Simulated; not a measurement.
C2H6FO (charge -1), singlet: at the end structure of a reaction step.

Input (in.yaml):

```yaml
crystal:
  periodic: [false, false, false]
  atoms:
    - {symbol: F, position_ang: [0.718563, -2.352438, -1.673743]}
    - {symbol: C, position_ang: [-0.438205, 0.023784, 0.461643]}
    - {symbol: C, position_ang: [0.638394, 0.271973, -0.549134]}
    - {symbol: O, position_ang: [-0.725022, 1.212593, 1.225285]}
    - {symbol: H, position_ang: [-1.347583, -0.315311, -0.050168]}
    - {symbol: H, position_ang: [-0.125764, -0.782827, 1.136699]}
    - {symbol: H, position_ang: [1.564690, 0.587540, -0.055820]}
    - {symbol: H, position_ang: [0.798002, -0.695219, -1.096292]}
    - {symbol: H, position_ang: [0.335589, 1.059075, -1.248948]}
    - {symbol: H, position_ang: [-1.418463, 0.990628, 1.850578]}
basis:
  gaussian: {orbitals: "def2-TZVPPD.json"}
total_charge: -1
hamiltonian: {xc: {name: wB97M-V}}
```

The basis file named in the input lies beside it (Basis Set Exchange, JSON).

Run by:

```bash
dft run in.yaml --threads 4 --pin off --events-out ev --progress --plain --max-ram 9574MiB
```

What the program printed:

```
Functional definition: wB97M-V
  name "wB97M-V"
  cite "Mardirossian & Head-Gordon, J. Chem. Phys. 144, 214110 (2016) doi:10.1063/1.4952647"
  cite "Becke, J. Chem. Phys. 107, 8554 (1997) doi:10.1063/1.475007"
  cite "Vydrov & Van Voorhis, J. Chem. Phys. 133, 244103 (2010) doi:10.1063/1.3521275"
  # Of w^i u^j: cxij and so on, Table III.
  parameter omega = 0.3/bohr
  parameter cx = 0.15
  parameter cx01 = 1.007
  parameter cx10 = 0.259
  parameter css00 = 0.443
  parameter css04 = -1.437
  parameter css10 = -4.535
  parameter css20 = -3.390
  parameter css43 = 4.278
  parameter cos00 = 1.000
  parameter cos10 = 1.358
  parameter cos20 = 2.924
  parameter cos21 = -8.812
  parameter cos60 = -1.390
  parameter cos61 = 9.142
  parameter b = 6.0
  parameter c = 0.01
  gx(w, u) = 1 - cx + cx01*u + cx10*w
  gss(w, u) = css00 + css04*u^4 + css10*w + css20*w^2 + css43*w^4*u^3
  gos(w, u) = cos00 + cos10*w + (cos20 + cos21*u)*w^2 + (cos60 + cos61*u)*w^6
  exchange = spin_sum(e_x_unif_sr(omega)*gx(b97_w, b97_u_x)) + cx*exact_x_sr(omega) + exact_x_lr(omega)
  correlation = spin_sum(e_c_pw_mod_same_spin*gss(b97_w, b97_u_same))
      + integral(e_c_pw_mod_opposite_spin*gos(b97_w_opposite, b97_u_opposite)) + vv10(b, c)
1083 factors; their error is unknown
354 factors; integrals over basis functions are off by at most 2.9e-5 eV
mean field evaluation 1: about -6934.2842 eV, gradient 3.3e1 eV
mean field evaluation 2: about -6934.5786 eV, gradient 3.8e1 eV
mean field evaluation 4: about -6936.6590 eV, gradient 2.4e0 eV
mean field evaluation 8: about -6936.6780 eV, gradient 4.4e-2 eV
mean field evaluation 16: about -6936.6603 eV, gradient 2.9e-5 eV
mean field -6936.66029970 eV, -254.9175641769 hartree, gradient 2.9e-5 eV, S^2 0.000000; 0 other end points of the search recorded, 0 dependent functions left out
reference -6936.66036256 eV, -254.9175664867 hartree; 18, 18 occupied and 238, 238 virtual orbitals, 1083 factors
Total energy: -6936.66036256 eV, -254.9175664867 hartree
```

Hardware: 4 CPU threads of a Oxide Virtual Turin-like, shared host. Wall time 4.3 s; peak host memory 0.6 GiB.
